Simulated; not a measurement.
In plane-wave PAW LDA, TlCl in the CsCl type structure (Pm-3m) relaxes to a = 3.694 Å. Tl has 8 nearest neighbours from 3.20 Å (cubic); Cl has 8 nearest neighbours from 3.20 Å (cubic). Against the elements it lies at -0.90 eV/atom, with no fitted shifts.

It is gapped at this level: 1.57 eV (direct). The valence maximum lies at X and the conduction minimum at X (3 equivalent valleys). The electron mass is 0.12, 0.25, 0.25 mₑ (principal values). The hole mass is 0.17, 0.50, 0.50 mₑ (principal values).

An equation-of-state fit gives a bulk modulus of 37.6 GPa. The relaxed-ion elastic constants in GPa are C11 = 55.0, C12 = 28.9, C44 = 14.6. The elastic constants imply a Debye temperature near 151 K. Perturbation theory gives ε∞ = 6.35. Letting the ions move raises it to ε0 = 43.9. Born charges are Tl +2.17, Cl -2.17 e. The phonon dispersion is stable (no imaginary branch). Without the LO–TO term the highest mode at Γ lies at 1.91 THz.

Measured, for comparison: ε∞ 4.76 [room temperature; 300 K; as given in arXiv:1907.03971] against 6.35; ε0 32.6 [room temperature; 300 K; as given in arXiv:1907.03971] against 43.9; ΔH_f (eV/atom) -1.06 [room temperature; 298 K; as given in Amanda Wang, Ryan Kingsbury, Matthew McDermott et al., Scientific Reports (2021), doi:10.1038/s41598-021-94550-5] against -0.90. The calculation is for a static lattice.

The cell was relaxed with LDA under the symmetry of its start. The volume moved by -15 % from the start of the relaxation. The volume fell by over 15 % from the filed cell, which may lack light atoms or belong to other conditions. The references are the lowest solids computed at this level, not always the standard phases (solids in place of the gases). Scalar-relativistic: spin–orbit coupling is off unless named, which matters more the heavier the elements.

Potentials: the later of the program's two PAW sets.
